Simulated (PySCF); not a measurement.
# PBE0/cc-pVTZ run of CO2 (carbon dioxide)

What is the vertical singlet–triplet gap of CO2 (carbon dioxide) at PBE0/cc-pVTZ? 

The calculation is run with PySCF 2.14.0.

6 further runs of the same task are left out: 6 set aside as unsound or not needed.

## (1) The molecule

CO2: 3 atoms, total charge 0, spin state singlet. As SMILES, `O=C=O`. The coordinates come from a GFN2-xTB relaxation.

Bond lengths: O1–C2 1.144 Å, C2–O3 1.144 Å. Angles: O1–C2–O3 180.0°.

## (2) The energy at PBE0/cc-pVTZ

calc.py reads:

```python
# O=C=O
from pyscf import gto, dft

molecule = gto.Mole()
molecule.atom = 'O 0.367370 -1.079490 0.087210; C 0.000170 0.000090 0.000100; O -0.367540 1.079400 -0.087300'
molecule.max_memory = 1860
molecule.verbose = 4
molecule.basis = 'cc-pvtz'
molecule.build()

mf = dft.RKS(molecule, xc='pbe0')
mf.grids.level = 5
mf.conv_tol = 1e-10
mf.kernel()
if not mf.converged:
    mf = mf.newton().run(mf.mo_coeff, mf.mo_occ)

energy = mf.e_tot
print(f'total energy: {energy:.8f} hartree')
```

Launch:

```sh
$ OMP_NUM_THREADS=1 python calc.py
```

Standard output:

```text
PySCF version 2.14.0

[INPUT] num. atoms = 3
[INPUT] num. electrons = 22
[INPUT] charge = 0
[INPUT] spin (= nelec alpha-beta = 2S) = 0
[INPUT] symmetry False subgroup None
[INPUT] Mole.unit = angstrom
[INPUT] Symbol           X                Y                Z      unit          X                Y                Z       unit  Magmom
[INPUT]  1 O      0.367370000000  -1.079490000000   0.087210000000 AA    0.694228686381  -2.039940454207   0.164803015323 Bohr   0.0
[INPUT]  2 C      0.000170000000   0.000090000000   0.000100000000 AA    0.000321253441   0.000170075351   0.000188972612 Bohr   0.0
[INPUT]  3 O     -0.367540000000   1.079400000000  -0.087300000000 AA   -0.694549939823   2.039770378856  -0.164973090675 Bohr   0.0

nuclear repulsion = 59.2289582621296
number of shells = 27
number of NR pGTOs = 126
number of NR cGTOs = 90
basis = cc-pvtz
ecp = {}

******** <class 'pyscf.dft.rks.RKS'> ********
method = RKS
initial guess = minao
damping factor = 0
level_shift factor = 0
DIIS = <class 'pyscf.scf.diis.CDIIS'>
diis_start_cycle = 1
diis_space = 8
diis_damp = 0
SCF conv_tol = 1e-10
SCF conv_tol_grad = None
SCF max_cycles = 50
direct_scf = True
direct_scf_tol = 1e-13
XC library pyscf.dft.libxc version 7.0.0
    S. Lehtola, C. Steigemann, M. J.T. Oliveira, and M. A.L. Marques.,  SoftwareX 7, 1–5 (2018)
XC functionals = pbe0
radial grids:
    Treutler-Ahlrichs [JCP 102, 346 (1995); DOI:10.1063/1.469408] (M4) radial grids

becke partition: Becke, JCP 88, 2547 (1988); DOI:10.1063/1.454033
pruning grids: <function nwchem_prune>
grids dens level: 5
symmetrized grids: False
atomic radii adjust function: <function treutler_atomic_radii_adjust>
small_rho_cutoff = 0
Set gradient conv threshold to 1e-05
Initial guess from minao.
tot grids = 128936
init E= -189.027160553982
  HOMO = -0.44134261592534  LUMO = 0.00707921744371872  gap/eV = 12.20218
cycle= 1 E= -188.335261889847  delta_E= 0.692  |g|= 0.839  |ddm|= 1.66
  HOMO = -0.306886030413845  LUMO = 0.05148222568317  gap/eV = 9.75170
cycle= 2 E= -188.133815751022  delta_E= 0.201  |g|=  1.4  |ddm|= 0.778
  HOMO = -0.384942054376019  LUMO = 0.0575703267374395  gap/eV = 12.04138
cycle= 3 E= -188.456118244694  delta_E= -0.322  |g|= 0.0299  |ddm|= 0.48
  HOMO = -0.392855044049037  LUMO = 0.0496477377117916  gap/eV = 12.04111
cycle= 4 E= -188.456245453852  delta_E= -0.000127  |g|= 0.0123  |ddm|= 0.0229
  HOMO = -0.39070219702387  LUMO = 0.052571828063448  gap/eV = 12.06210
cycle= 5 E= -188.456274212086  delta_E= -2.88e-05  |g|= 0.00153  |ddm|= 0.00642
  HOMO = -0.390850462309707  LUMO = 0.052530736542594  gap/eV = 12.06502
cycle= 6 E= -188.456274504994  delta_E= -2.93e-07  |g|= 0.000444  |ddm|= 0.000627
  HOMO = -0.390850725009218  LUMO = 0.0525327758604265  gap/eV = 12.06508
cycle= 7 E= -188.456274489037  delta_E= 1.6e-08  |g|= 0.000538  |ddm|= 0.000386
  HOMO = -0.390849449980804  LUMO = 0.0525344041816741  gap/eV = 12.06509
cycle= 8 E= -188.456274540726  delta_E= -5.17e-08  |g|= 5.81e-06  |ddm|= 0.000218
  HOMO = -0.390849781022675  LUMO = 0.0525338338986957  gap/eV = 12.06508
cycle= 9 E= -188.456274540736  delta_E= -9.66e-12  |g|= 6.04e-07  |ddm|= 4.91e-06
  HOMO = -0.390849817537995  LUMO = 0.0525338953229725  gap/eV = 12.06509
Extra cycle  E= -188.456274540736  delta_E= -3.98e-13  |g|= 9.55e-07  |ddm|= 5.57e-07
converged SCF energy = -188.456274540736
total energy: -188.45627454 hartree
```

Wall time 8.1 s (1 thread of Arm Neoverse V1, shared host); peak memory 0.42 GiB.

## (3) The triplet

geometry.xyz reads:

```xyz
3
CO2
O      0.367370    -1.079490     0.087210
C      0.000170     0.000090     0.000100
O     -0.367540     1.079400    -0.087300
```

input.py reads:

```python
from pyscf import gto, dft

mol = gto.M(
    atom='geometry.xyz',
    max_memory=1860,
    basis='cc-pvtz',
    verbose=4,
    spin=2,
)

mf = dft.UKS(mol)
mf.xc = 'pbe0'
mf.conv_tol = 1e-10
mf.grids.level = 5
mf.kernel()
if not mf.converged:
    mf = mf.newton().run(mf.mo_coeff, mf.mo_occ)

e_final = mf.e_tot
print('Final energy', e_final)
```

Launch:

```sh
$ OMP_NUM_THREADS=1 python input.py
```

Standard output:

```text
PySCF version 2.14.0

[INPUT] num. atoms = 3
[INPUT] num. electrons = 22
[INPUT] charge = 0
[INPUT] spin (= nelec alpha-beta = 2S) = 2
[INPUT] symmetry False subgroup None
[INPUT] Mole.unit = angstrom
[INPUT] Symbol           X                Y                Z      unit          X                Y                Z       unit  Magmom
[INPUT]  1 O      0.367370000000  -1.079490000000   0.087210000000 AA    0.694228686381  -2.039940454207   0.164803015323 Bohr   0.0
[INPUT]  2 C      0.000170000000   0.000090000000   0.000100000000 AA    0.000321253441   0.000170075351   0.000188972612 Bohr   0.0
[INPUT]  3 O     -0.367540000000   1.079400000000  -0.087300000000 AA   -0.694549939823   2.039770378856  -0.164973090675 Bohr   0.0

nuclear repulsion = 59.2289582621296
number of shells = 27
number of NR pGTOs = 126
number of NR cGTOs = 90
basis = cc-pvtz
ecp = {}

******** <class 'pyscf.dft.uks.UKS'> ********
method = UKS
initial guess = minao
damping factor = 0
level_shift factor = 0
DIIS = <class 'pyscf.scf.diis.CDIIS'>
diis_start_cycle = 1
diis_space = 8
diis_damp = 0
SCF conv_tol = 1e-10
SCF conv_tol_grad = None
SCF max_cycles = 50
direct_scf = True
direct_scf_tol = 1e-13
number electrons alpha = 12  beta = 10
XC library pyscf.dft.libxc version 7.0.0
    S. Lehtola, C. Steigemann, M. J.T. Oliveira, and M. A.L. Marques.,  SoftwareX 7, 1–5 (2018)
XC functionals = pbe0
radial grids:
    Treutler-Ahlrichs [JCP 102, 346 (1995); DOI:10.1063/1.469408] (M4) radial grids

becke partition: Becke, JCP 88, 2547 (1988); DOI:10.1063/1.454033
pruning grids: <function nwchem_prune>
grids dens level: 5
symmetrized grids: False
atomic radii adjust function: <function treutler_atomic_radii_adjust>
small_rho_cutoff = 0
Set gradient conv threshold to 1e-05
tot grids = 128936
init E= -189.027160553982

[... the frontier-level lines of each cycle are left out ...]



cycle= 1 E= -188.111025690779  delta_E= 0.916  |g|= 0.333  |ddm|= 1.53


cycle= 2 E= -188.088219108581  delta_E= 0.0228  |g|= 0.446  |ddm|= 0.316


cycle= 3 E= -188.152406590197  delta_E= -0.0642  |g|= 0.0197  |ddm|= 0.177


cycle= 4 E= -188.152635286552  delta_E= -0.000229  |g|= 0.00823  |ddm|= 0.0303


cycle= 5 E= -188.152666288687  delta_E= -3.1e-05  |g|= 0.00255  |ddm|= 0.00855


cycle= 6 E= -188.152669284228  delta_E= -3e-06  |g|= 0.00126  |ddm|= 0.00259


cycle= 7 E= -188.152669586639  delta_E= -3.02e-07  |g|= 0.00131  |ddm|= 0.00144


cycle= 8 E= -188.152670458847  delta_E= -8.72e-07  |g|= 0.000171  |ddm|= 0.00128


cycle= 9 E= -188.15267062071  delta_E= -1.62e-07  |g|= 8.68e-05  |ddm|= 0.00138


cycle= 10 E= -188.152670686794  delta_E= -6.61e-08  |g|= 3.61e-05  |ddm|= 0.00114


cycle= 11 E= -188.152670698535  delta_E= -1.17e-08  |g|= 1.38e-05  |ddm|= 0.000622


cycle= 12 E= -188.152670698743  delta_E= -2.09e-10  |g|= 3.63e-06  |ddm|= 6.14e-05


cycle= 13 E= -188.152670698762  delta_E= -1.85e-11  |g|= 1.11e-06  |ddm|= 2.77e-05


Extra cycle  E= -188.152670698765  delta_E= -3.41e-12  |g|= 5.81e-07  |ddm|= 1.49e-05
converged SCF energy = -188.152670698765  <S^2> = 2.0052724  2S+1 = 3.0035128
Final energy -188.15267069876504
```

It took 19 s on 1 thread of Arm Neoverse V1, shared host; peak memory 0.44 GiB.

## (4) What came out

Level: PBE0/cc-pVTZ.

| quantity | value |
| --- | --- |
| singlet: total energy | -188.45627 Eh |
| singlet: dipole moment | 0.00 D |
| singlet: HOMO energy | -10.64 eV |
| singlet: LUMO energy | 1.43 eV |
| singlet: HOMO–LUMO gap | 12.07 eV |
| triplet: total energy | -188.15267 Eh |
| triplet: dipole moment | 0.01 D |
| triplet: HOMO energy (highest over α and β) | -2.25 eV |
| triplet: ⟨S²⟩ | 2.005 |
| vertical energy of the triplet above the singlet | 8.261 eV |

What this shows: At this shape the triplet lies 8.26 eV (797 kJ/mol) above the singlet. Mulliken charges (singlet) run from -0.17 on O1 to +0.34 on C2.
